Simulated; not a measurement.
# BH₄ (doublet): B3LYP, r2SCAN0, wB97M-V over a scan of the distance B1–H4 along a hydrogen transfer, cc-pVDZ

Aim: run BH₄ (doublet) with these functionals over a scan of the distance B1–H4 along a hydrogen transfer, and hold them against the top wave-function level at the same points.

Program: an electronic-structure code, Gaussian basis. Level of theory: cc-pVDZ, all electrons in the functionals. These are calculated values, not measurements.

The runs, in order: B3LYP, r2SCAN0, wB97M-V, at 1.110 Å; 1.194 Å; 1.266 Å; 1.339 Å; 1.412 Å; 1.485 Å; 1.558 Å; 1.631 Å; 1.704 Å.

4 further runs of the same task are left out: 4 for a known fault of the program.

### 1 What is computed

The geometry derives from fragments relaxed apart (PBE0/def2-TZVP) and kept rigid, so it is no stationary point. A hydrogen atom is moved between rigid fragments.

5 atoms, charge 0, spin multiplicity 2.

Atoms are counted from 1 here; the program's logs count them from 0.

Bond lengths: B1–H2 1.193 Å, B1–H3 1.193 Å, B1–H4 1.193 Å. Angles: H2–B1–H3 120.0°, H2–B1–H4 120.0°, H3–B1–H4 120.0°.

Coordinates:

```xyz
5

B    -0.1663    0.0000    0.0000
H    -0.7630    1.0336    0.0000
H    -0.7630   -1.0336    0.0000
H     1.0272    0.0000    0.0000
H     2.2827    0.0000    0.0000
```

No dispersion term is added; wB97M-V holds VV10 nonlocal correlation. B3LYP takes the VWN-RPA correlation.

The geometry shown and the zero of energy belong to the point 1.194 Å. The yardstick, FCI, and other wave-function levels (R restricted, U unrestricted, valence and pair active spaces) come from earlier runs.

### 2 B3LYP, 1.110 Å

in.yaml

```yaml
crystal:
  periodic: [false, false, false]
  atoms:
    - {symbol: B, position_ang: [-0.160638, 0.000000, 0.000000]}
    - {symbol: H, position_ang: [-0.757372, 1.033571, 0.000000]}
    - {symbol: H, position_ang: [-0.757372, -1.033571, 0.000000]}
    - {symbol: H, position_ang: [0.949362, 0.000000, 0.000000]}
    - {symbol: H, position_ang: [2.288362, 0.000000, 0.000000]}
basis:
  gaussian: {orbitals: cc-pVDZ}
magnetization: {spin_polarized: true, initial_magnetization: 1}
hamiltonian: {xc: {name: B3LYP}}
```

The run is started by

```bash
$ dft run in.yaml --threads 1 --pin off --events-out ev --progress --plain --max-ram 2816MiB --backend cpu
```

The log of the run (excerpt; [...] marks lines left out):

```text
Functional definition: B3LYP
  name "B3LYP"
  cite "Stephens, Devlin, Chabalowski & Frisch, J. Phys. Chem. 98, 11623 (1994) doi:10.1021/j100096a001"
  cite "Becke, Phys. Rev. A 38, 3098 (1988) doi:10.1103/PhysRevA.38.3098"
  cite "Lee, Yang & Parr, Phys. Rev. B 37, 785 (1988) doi:10.1103/PhysRevB.37.785"
  cite "Vosko, Wilk & Nusair, Can. J. Phys. 58, 1200 (1980) doi:10.1139/p80-159"
[...]
386 factors; their error is unknown
[...]
mean field -737.34958045 eV, -27.0970972882 hartree, gradient 9.0e-6 eV, S^2 0.751912; 0 other end points of the search recorded, 0 dependent functions left out
reference -737.34979377 eV, -27.0971051274 hartree; 5, 4 occupied and 29, 30 virtual orbitals, 386 factors
Total energy: -737.34979377 eV, -27.0971051274 hartree
```

Wall time 0.74 s (1 thread of AMD EPYC 7R13, shared host).

From the report: ⟨S²⟩ of the determinant 0.752 (pure doublet: 0.75).

### 3 B3LYP, 1.194 Å

in.yaml

```yaml
crystal:
  periodic: [false, false, false]
  atoms:
    - {symbol: B, position_ang: [-0.166306, 0.000000, 0.000000]}
    - {symbol: H, position_ang: [-0.763040, 1.033571, 0.000000]}
    - {symbol: H, position_ang: [-0.763040, -1.033571, 0.000000]}
    - {symbol: H, position_ang: [1.027159, 0.000000, 0.000000]}
    - {symbol: H, position_ang: [2.282694, 0.000000, 0.000000]}
basis:
  gaussian: {orbitals: cc-pVDZ}
magnetization: {spin_polarized: true, initial_magnetization: 1}
hamiltonian: {xc: {name: B3LYP}}
```

Same command.

The log of the run (excerpt; [...] marks lines left out):

```text
Functional definition: B3LYP
  name "B3LYP"
  cite "Stephens, Devlin, Chabalowski & Frisch, J. Phys. Chem. 98, 11623 (1994) doi:10.1021/j100096a001"
  cite "Becke, Phys. Rev. A 38, 3098 (1988) doi:10.1103/PhysRevA.38.3098"
  cite "Lee, Yang & Parr, Phys. Rev. B 37, 785 (1988) doi:10.1103/PhysRevB.37.785"
  cite "Vosko, Wilk & Nusair, Can. J. Phys. 58, 1200 (1980) doi:10.1139/p80-159"
[...]
386 factors; their error is unknown
[...]
mean field -737.49716480 eV, -27.1025209130 hartree, gradient 9.6e-6 eV, S^2 0.752792; 0 other end points of the search recorded, 0 dependent functions left out
reference -737.49737795 eV, -27.1025287459 hartree; 5, 4 occupied and 29, 30 virtual orbitals, 386 factors
Total energy: -737.49737795 eV, -27.1025287459 hartree
```

It took 0.79 s on 1 thread of AMD EPYC 7R13, shared host.

From the report: ⟨S²⟩ of the determinant 0.753 (pure doublet: 0.75).

### 4 B3LYP, 1.266 Å

in.yaml

```yaml
crystal:
  periodic: [false, false, false]
  atoms:
    - {symbol: B, position_ang: [-0.171232, 0.000000, 0.000000]}
    - {symbol: H, position_ang: [-0.767965, 1.033571, 0.000000]}
    - {symbol: H, position_ang: [-0.767965, -1.033571, 0.000000]}
    - {symbol: H, position_ang: [1.094768, 0.000000, 0.000000]}
    - {symbol: H, position_ang: [2.277768, 0.000000, 0.000000]}
basis:
  gaussian: {orbitals: cc-pVDZ}
magnetization: {spin_polarized: true, initial_magnetization: 1}
hamiltonian: {xc: {name: B3LYP}}
```

Same command.

The log of the run (excerpt; [...] marks lines left out):

```text
Functional definition: B3LYP
  name "B3LYP"
  cite "Stephens, Devlin, Chabalowski & Frisch, J. Phys. Chem. 98, 11623 (1994) doi:10.1021/j100096a001"
  cite "Becke, Phys. Rev. A 38, 3098 (1988) doi:10.1103/PhysRevA.38.3098"
  cite "Lee, Yang & Parr, Phys. Rev. B 37, 785 (1988) doi:10.1103/PhysRevB.37.785"
  cite "Vosko, Wilk & Nusair, Can. J. Phys. 58, 1200 (1980) doi:10.1139/p80-159"
[...]
386 factors; their error is unknown
[...]
mean field -737.51157435 eV, -27.1030504541 hartree, gradient 9.5e-6 eV, S^2 0.753884; 0 other end points of the search recorded, 0 dependent functions left out
reference -737.51178748 eV, -27.1030582863 hartree; 5, 4 occupied and 29, 30 virtual orbitals, 386 factors
Total energy: -737.51178748 eV, -27.1030582863 hartree
```

Wall time 0.4 s (1 thread of AMD EPYC 7R13, shared host).

From the report: ⟨S²⟩ of the determinant 0.754 (pure doublet: 0.75).

From 1.194 Å: -0.014 eV.

### 5 B3LYP, 1.339 Å

in.yaml

```yaml
crystal:
  periodic: [false, false, false]
  atoms:
    - {symbol: B, position_ang: [-0.176189, 0.000000, 0.000000]}
    - {symbol: H, position_ang: [-0.772923, 1.033571, 0.000000]}
    - {symbol: H, position_ang: [-0.772922, -1.033571, 0.000000]}
    - {symbol: H, position_ang: [1.162811, 0.000000, 0.000000]}
    - {symbol: H, position_ang: [2.272811, 0.000000, 0.000000]}
basis:
  gaussian: {orbitals: cc-pVDZ}
magnetization: {spin_polarized: true, initial_magnetization: 1}
hamiltonian: {xc: {name: B3LYP}}
```

Launched as before.

The log of the run (excerpt; [...] marks lines left out):

```text
Functional definition: B3LYP
  name "B3LYP"
  cite "Stephens, Devlin, Chabalowski & Frisch, J. Phys. Chem. 98, 11623 (1994) doi:10.1021/j100096a001"
  cite "Becke, Phys. Rev. A 38, 3098 (1988) doi:10.1103/PhysRevA.38.3098"
  cite "Lee, Yang & Parr, Phys. Rev. B 37, 785 (1988) doi:10.1103/PhysRevB.37.785"
  cite "Vosko, Wilk & Nusair, Can. J. Phys. 58, 1200 (1980) doi:10.1139/p80-159"
[...]
386 factors; their error is unknown
[...]
mean field -737.47520219 eV, -27.1017138018 hartree, gradient 1.6e-5 eV, S^2 0.755233; 0 other end points of the search recorded, 0 dependent functions left out
reference -737.47541545 eV, -27.1017216392 hartree; 5, 4 occupied and 29, 30 virtual orbitals, 386 factors
Total energy: -737.47541545 eV, -27.1017216392 hartree
```

Run time: 0.43 s. Hardware: 1 thread of AMD EPYC 7R13, shared host.

From the report: ⟨S²⟩ of the determinant 0.755 (pure doublet: 0.75).

From 1.194 Å: +0.022 eV.

### 6 B3LYP, 1.412 Å

in.yaml

```yaml
crystal:
  periodic: [false, false, false]
  atoms:
    - {symbol: B, position_ang: [-0.181146, 0.000000, 0.000000]}
    - {symbol: H, position_ang: [-0.777880, 1.033571, 0.000000]}
    - {symbol: H, position_ang: [-0.777880, -1.033571, 0.000000]}
    - {symbol: H, position_ang: [1.230854, 0.000000, 0.000000]}
    - {symbol: H, position_ang: [2.267854, 0.000000, 0.000000]}
basis:
  gaussian: {orbitals: cc-pVDZ}
magnetization: {spin_polarized: true, initial_magnetization: 1}
hamiltonian: {xc: {name: B3LYP}}
```

Launched as before.

The log of the run (excerpt; [...] marks lines left out):

```text
Functional definition: B3LYP
  name "B3LYP"
  cite "Stephens, Devlin, Chabalowski & Frisch, J. Phys. Chem. 98, 11623 (1994) doi:10.1021/j100096a001"
  cite "Becke, Phys. Rev. A 38, 3098 (1988) doi:10.1103/PhysRevA.38.3098"
  cite "Lee, Yang & Parr, Phys. Rev. B 37, 785 (1988) doi:10.1103/PhysRevB.37.785"
  cite "Vosko, Wilk & Nusair, Can. J. Phys. 58, 1200 (1980) doi:10.1139/p80-159"
[...]
386 factors; their error is unknown
[...]
mean field -737.42864642 eV, -27.1000029088 hartree, gradient 2.5e-5 eV, S^2 0.756499; 1 other end points of the search recorded, 0 dependent functions left out
reference -737.42885977 eV, -27.1000107495 hartree; 5, 4 occupied and 29, 30 virtual orbitals, 386 factors
Total energy: -737.42885977 eV, -27.1000107495 hartree
```

It took 0.52 s on 1 thread of AMD EPYC 7R13, shared host.

From the report: ⟨S²⟩ of the determinant 0.756 (pure doublet: 0.75).

From 1.194 Å: +0.069 eV.

### 7 B3LYP, 1.485 Å

in.yaml

```yaml
crystal:
  periodic: [false, false, false]
  atoms:
    - {symbol: B, position_ang: [-0.186104, 0.000000, 0.000000]}
    - {symbol: H, position_ang: [-0.782837, 1.033571, 0.000000]}
    - {symbol: H, position_ang: [-0.782837, -1.033571, 0.000000]}
    - {symbol: H, position_ang: [1.298896, 0.000000, 0.000000]}
    - {symbol: H, position_ang: [2.262896, 0.000000, 0.000000]}
basis:
  gaussian: {orbitals: cc-pVDZ}
magnetization: {spin_polarized: true, initial_magnetization: 1}
hamiltonian: {xc: {name: B3LYP}}
```

Same command.

The log of the run (excerpt; [...] marks lines left out):

```text
Functional definition: B3LYP
  name "B3LYP"
  cite "Stephens, Devlin, Chabalowski & Frisch, J. Phys. Chem. 98, 11623 (1994) doi:10.1021/j100096a001"
  cite "Becke, Phys. Rev. A 38, 3098 (1988) doi:10.1103/PhysRevA.38.3098"
  cite "Lee, Yang & Parr, Phys. Rev. B 37, 785 (1988) doi:10.1103/PhysRevB.37.785"
  cite "Vosko, Wilk & Nusair, Can. J. Phys. 58, 1200 (1980) doi:10.1139/p80-159"
[...]
386 factors; their error is unknown
[...]
mean field -737.39761759 eV, -27.0988626203 hartree, gradient 3.1e-5 eV, S^2 0.757099; 1 other end points of the search recorded, 0 dependent functions left out
reference -737.39783035 eV, -27.0988704393 hartree; 5, 4 occupied and 29, 30 virtual orbitals, 386 factors
Total energy: -737.39783035 eV, -27.0988704393 hartree
```

Wall time 0.82 s (1 thread of AMD EPYC 7R13, shared host).

From the report: ⟨S²⟩ of the determinant 0.757 (pure doublet: 0.75).

From 1.194 Å: +0.100 eV.

### 8 B3LYP, 1.558 Å

in.yaml

```yaml
crystal:
  periodic: [false, false, false]
  atoms:
    - {symbol: B, position_ang: [-0.191061, 0.000000, 0.000000]}
    - {symbol: H, position_ang: [-0.787794, 1.033571, 0.000000]}
    - {symbol: H, position_ang: [-0.787794, -1.033571, 0.000000]}
    - {symbol: H, position_ang: [1.366939, 0.000000, 0.000000]}
    - {symbol: H, position_ang: [2.257939, 0.000000, 0.000000]}
basis:
  gaussian: {orbitals: cc-pVDZ}
magnetization: {spin_polarized: true, initial_magnetization: 1}
hamiltonian: {xc: {name: B3LYP}}
```

Same command.

The log of the run (excerpt; [...] marks lines left out):

```text
Functional definition: B3LYP
  name "B3LYP"
  cite "Stephens, Devlin, Chabalowski & Frisch, J. Phys. Chem. 98, 11623 (1994) doi:10.1021/j100096a001"
  cite "Becke, Phys. Rev. A 38, 3098 (1988) doi:10.1103/PhysRevA.38.3098"
  cite "Lee, Yang & Parr, Phys. Rev. B 37, 785 (1988) doi:10.1103/PhysRevB.37.785"
  cite "Vosko, Wilk & Nusair, Can. J. Phys. 58, 1200 (1980) doi:10.1139/p80-159"
[...]
386 factors; their error is unknown
[...]
mean field -737.38607339 eV, -27.0984383787 hartree, gradient 3.1e-5 eV, S^2 0.756650; 1 other end points of the search recorded, 0 dependent functions left out
reference -737.38628395 eV, -27.0984461168 hartree; 5, 4 occupied and 29, 30 virtual orbitals, 386 factors
Total energy: -737.38628395 eV, -27.0984461168 hartree
```

Wall time 0.43 s (1 thread of AMD EPYC 7R13, shared host).

From the report: ⟨S²⟩ of the determinant 0.757 (pure doublet: 0.75).

From 1.194 Å: +0.111 eV.

### 9 B3LYP, 1.631 Å

in.yaml

```yaml
crystal:
  periodic: [false, false, false]
  atoms:
    - {symbol: B, position_ang: [-0.196018, 0.000000, 0.000000]}
    - {symbol: H, position_ang: [-0.792752, 1.033571, 0.000000]}
    - {symbol: H, position_ang: [-0.792752, -1.033571, 0.000000]}
    - {symbol: H, position_ang: [1.434982, 0.000000, 0.000000]}
    - {symbol: H, position_ang: [2.252982, 0.000000, 0.000000]}
basis:
  gaussian: {orbitals: cc-pVDZ}
magnetization: {spin_polarized: true, initial_magnetization: 1}
hamiltonian: {xc: {name: B3LYP}}
```

The command is unchanged.

The log of the run (excerpt; [...] marks lines left out):

```text
Functional definition: B3LYP
  name "B3LYP"
  cite "Stephens, Devlin, Chabalowski & Frisch, J. Phys. Chem. 98, 11623 (1994) doi:10.1021/j100096a001"
  cite "Becke, Phys. Rev. A 38, 3098 (1988) doi:10.1103/PhysRevA.38.3098"
  cite "Lee, Yang & Parr, Phys. Rev. B 37, 785 (1988) doi:10.1103/PhysRevB.37.785"
  cite "Vosko, Wilk & Nusair, Can. J. Phys. 58, 1200 (1980) doi:10.1139/p80-159"
[...]
386 factors; their error is unknown
[...]
mean field -737.36975822 eV, -27.0978388073 hartree, gradient 1.5e-5 eV, S^2 0.755403; 1 other end points of the search recorded, 0 dependent functions left out
reference -737.36996453 eV, -27.0978463893 hartree; 5, 4 occupied and 29, 30 virtual orbitals, 386 factors
Total energy: -737.36996453 eV, -27.0978463893 hartree
```

It took 0.52 s on 1 thread of AMD EPYC 7R13, shared host.

From the report: ⟨S²⟩ of the determinant 0.755 (pure doublet: 0.75).

From 1.194 Å: +0.127 eV.

### 10 B3LYP, 1.704 Å

in.yaml

```yaml
crystal:
  periodic: [false, false, false]
  atoms:
    - {symbol: B, position_ang: [-0.200976, 0.000000, 0.000000]}
    - {symbol: H, position_ang: [-0.797709, 1.033571, 0.000000]}
    - {symbol: H, position_ang: [-0.797709, -1.033571, 0.000000]}
    - {symbol: H, position_ang: [1.503024, 0.000000, 0.000000]}
    - {symbol: H, position_ang: [2.248024, 0.000000, 0.000000]}
basis:
  gaussian: {orbitals: cc-pVDZ}
magnetization: {spin_polarized: true, initial_magnetization: 1}
hamiltonian: {xc: {name: B3LYP}}
```

The command is unchanged.

The log of the run (excerpt; [...] marks lines left out):

```text
Functional definition: B3LYP
  name "B3LYP"
  cite "Stephens, Devlin, Chabalowski & Frisch, J. Phys. Chem. 98, 11623 (1994) doi:10.1021/j100096a001"
  cite "Becke, Phys. Rev. A 38, 3098 (1988) doi:10.1103/PhysRevA.38.3098"
  cite "Lee, Yang & Parr, Phys. Rev. B 37, 785 (1988) doi:10.1103/PhysRevB.37.785"
  cite "Vosko, Wilk & Nusair, Can. J. Phys. 58, 1200 (1980) doi:10.1139/p80-159"
[...]
386 factors; their error is unknown
[...]
mean field -737.29258318 eV, -27.0950026771 hartree, gradient 1.8e-5 eV, S^2 0.753999; 1 other end points of the search recorded, 0 dependent functions left out
reference -737.29278395 eV, -27.0950100552 hartree; 5, 4 occupied and 29, 30 virtual orbitals, 386 factors
Total energy: -737.29278395 eV, -27.0950100552 hartree
```

Run time: 0.67 s. Hardware: 1 thread of AMD EPYC 7R13, shared host.

From the report: ⟨S²⟩ of the determinant 0.754 (pure doublet: 0.75).

From 1.194 Å: +0.205 eV.

### 11 r2SCAN0, 1.110 Å

in.yaml

```yaml
crystal:
  periodic: [false, false, false]
  atoms:
    - {symbol: B, position_ang: [-0.160638, 0.000000, 0.000000]}
    - {symbol: H, position_ang: [-0.757372, 1.033571, 0.000000]}
    - {symbol: H, position_ang: [-0.757372, -1.033571, 0.000000]}
    - {symbol: H, position_ang: [0.949362, 0.000000, 0.000000]}
    - {symbol: H, position_ang: [2.288362, 0.000000, 0.000000]}
basis:
  gaussian: {orbitals: cc-pVDZ}
magnetization: {spin_polarized: true, initial_magnetization: 1}
hamiltonian: {xc: {name: r2SCAN0}}
```

The command is unchanged.

The log of the run (excerpt; [...] marks lines left out):

```text
Functional definition: r2SCAN0
  name "r2SCAN0"
  cite "Bursch, Neugebauer, Ehlert & Grimme, J. Chem. Phys. 156, 134105 (2022) doi:10.1063/5.0086040"
  cite "Furness, Kaplan, Ning, Perdew & Sun, J. Phys. Chem. Lett. 11, 8208 (2020) doi:10.1021/acs.jpclett.0c02405"
  cite "Furness, Kaplan, Ning, Perdew & Sun, J. Phys. Chem. Lett. 11, 9248 (2020) doi:10.1021/acs.jpclett.0c03077"
  parent r2scan
[...]
386 factors; their error is unknown
[...]
mean field -736.45050882 eV, -27.0640570150 hartree, gradient 6.5e-5 eV, S^2 0.753007; 0 other end points of the search recorded, 0 dependent functions left out
reference -736.45051632 eV, -27.0640572905 hartree; 5, 4 occupied and 29, 30 virtual orbitals, 386 factors
Total energy: -736.45051632 eV, -27.0640572905 hartree
```

Run time: 0.73 s. Hardware: 1 thread of AMD EPYC 7R13, shared host.

From the report: ⟨S²⟩ of the determinant 0.753 (pure doublet: 0.75).

### 12 r2SCAN0, 1.194 Å

in.yaml

```yaml
crystal:
  periodic: [false, false, false]
  atoms:
    - {symbol: B, position_ang: [-0.166306, 0.000000, 0.000000]}
    - {symbol: H, position_ang: [-0.763040, 1.033571, 0.000000]}
    - {symbol: H, position_ang: [-0.763040, -1.033571, 0.000000]}
    - {symbol: H, position_ang: [1.027159, 0.000000, 0.000000]}
    - {symbol: H, position_ang: [2.282694, 0.000000, 0.000000]}
basis:
  gaussian: {orbitals: cc-pVDZ}
magnetization: {spin_polarized: true, initial_magnetization: 1}
hamiltonian: {xc: {name: r2SCAN0}}
```

Launched as before.

The log of the run (excerpt; [...] marks lines left out):

```text
Functional definition: r2SCAN0
  name "r2SCAN0"
  cite "Bursch, Neugebauer, Ehlert & Grimme, J. Chem. Phys. 156, 134105 (2022) doi:10.1063/5.0086040"
  cite "Furness, Kaplan, Ning, Perdew & Sun, J. Phys. Chem. Lett. 11, 8208 (2020) doi:10.1021/acs.jpclett.0c02405"
  cite "Furness, Kaplan, Ning, Perdew & Sun, J. Phys. Chem. Lett. 11, 9248 (2020) doi:10.1021/acs.jpclett.0c03077"
  parent r2scan
[...]
386 factors; their error is unknown
[...]
mean field -736.59189129 eV, -27.0692527250 hartree, gradient 1.2e-5 eV, S^2 0.754598; 0 other end points of the search recorded, 0 dependent functions left out
reference -736.59189875 eV, -27.0692529992 hartree; 5, 4 occupied and 29, 30 virtual orbitals, 386 factors
Total energy: -736.59189875 eV, -27.0692529992 hartree
```

Run time: 1.4 s. Hardware: 1 thread of AMD EPYC 7R13, shared host.

From the report: ⟨S²⟩ of the determinant 0.755 (pure doublet: 0.75).

### 13 r2SCAN0, 1.266 Å

in.yaml

```yaml
crystal:
  periodic: [false, false, false]
  atoms:
    - {symbol: B, position_ang: [-0.171232, 0.000000, 0.000000]}
    - {symbol: H, position_ang: [-0.767965, 1.033571, 0.000000]}
    - {symbol: H, position_ang: [-0.767965, -1.033571, 0.000000]}
    - {symbol: H, position_ang: [1.094768, 0.000000, 0.000000]}
    - {symbol: H, position_ang: [2.277768, 0.000000, 0.000000]}
basis:
  gaussian: {orbitals: cc-pVDZ}
magnetization: {spin_polarized: true, initial_magnetization: 1}
hamiltonian: {xc: {name: r2SCAN0}}
```

Launched as before.

The log of the run (excerpt; [...] marks lines left out):

```text
Functional definition: r2SCAN0
  name "r2SCAN0"
  cite "Bursch, Neugebauer, Ehlert & Grimme, J. Chem. Phys. 156, 134105 (2022) doi:10.1063/5.0086040"
  cite "Furness, Kaplan, Ning, Perdew & Sun, J. Phys. Chem. Lett. 11, 8208 (2020) doi:10.1021/acs.jpclett.0c02405"
  cite "Furness, Kaplan, Ning, Perdew & Sun, J. Phys. Chem. Lett. 11, 9248 (2020) doi:10.1021/acs.jpclett.0c03077"
  parent r2scan
[...]
386 factors; their error is unknown
[...]
mean field -736.59380971 eV, -27.0693232257 hartree, gradient 2.4e-5 eV, S^2 0.756651; 0 other end points of the search recorded, 0 dependent functions left out
reference -736.59381716 eV, -27.0693234994 hartree; 5, 4 occupied and 29, 30 virtual orbitals, 386 factors
Total energy: -736.59381716 eV, -27.0693234994 hartree
```

Run time: 1 s. Hardware: 1 thread of AMD EPYC 7R13, shared host.

From the report: ⟨S²⟩ of the determinant 0.757 (pure doublet: 0.75).

From 1.194 Å: -0.002 eV.

### 14 r2SCAN0, 1.339 Å

in.yaml

```yaml
crystal:
  periodic: [false, false, false]
  atoms:
    - {symbol: B, position_ang: [-0.176189, 0.000000, 0.000000]}
    - {symbol: H, position_ang: [-0.772923, 1.033571, 0.000000]}
    - {symbol: H, position_ang: [-0.772922, -1.033571, 0.000000]}
    - {symbol: H, position_ang: [1.162811, 0.000000, 0.000000]}
    - {symbol: H, position_ang: [2.272811, 0.000000, 0.000000]}
basis:
  gaussian: {orbitals: cc-pVDZ}
magnetization: {spin_polarized: true, initial_magnetization: 1}
hamiltonian: {xc: {name: r2SCAN0}}
```

The command is unchanged.

The log of the run (excerpt; [...] marks lines left out):

```text
Functional definition: r2SCAN0
  name "r2SCAN0"
  cite "Bursch, Neugebauer, Ehlert & Grimme, J. Chem. Phys. 156, 134105 (2022) doi:10.1063/5.0086040"
  cite "Furness, Kaplan, Ning, Perdew & Sun, J. Phys. Chem. Lett. 11, 8208 (2020) doi:10.1021/acs.jpclett.0c02405"
  cite "Furness, Kaplan, Ning, Perdew & Sun, J. Phys. Chem. Lett. 11, 9248 (2020) doi:10.1021/acs.jpclett.0c03077"
  parent r2scan
[...]
386 factors; their error is unknown
[...]
mean field -736.54066386 eV, -27.0673701517 hartree, gradient 3.6e-5 eV, S^2 0.759360; 0 other end points of the search recorded, 0 dependent functions left out
reference -736.54067132 eV, -27.0673704257 hartree; 5, 4 occupied and 29, 30 virtual orbitals, 386 factors
Total energy: -736.54067132 eV, -27.0673704257 hartree
```

Run time: 0.91 s. Hardware: 1 thread of AMD EPYC 7R13, shared host.

From the report: ⟨S²⟩ of the determinant 0.759 (pure doublet: 0.75).

From 1.194 Å: +0.051 eV.

(Continued in part 2 of 3.)
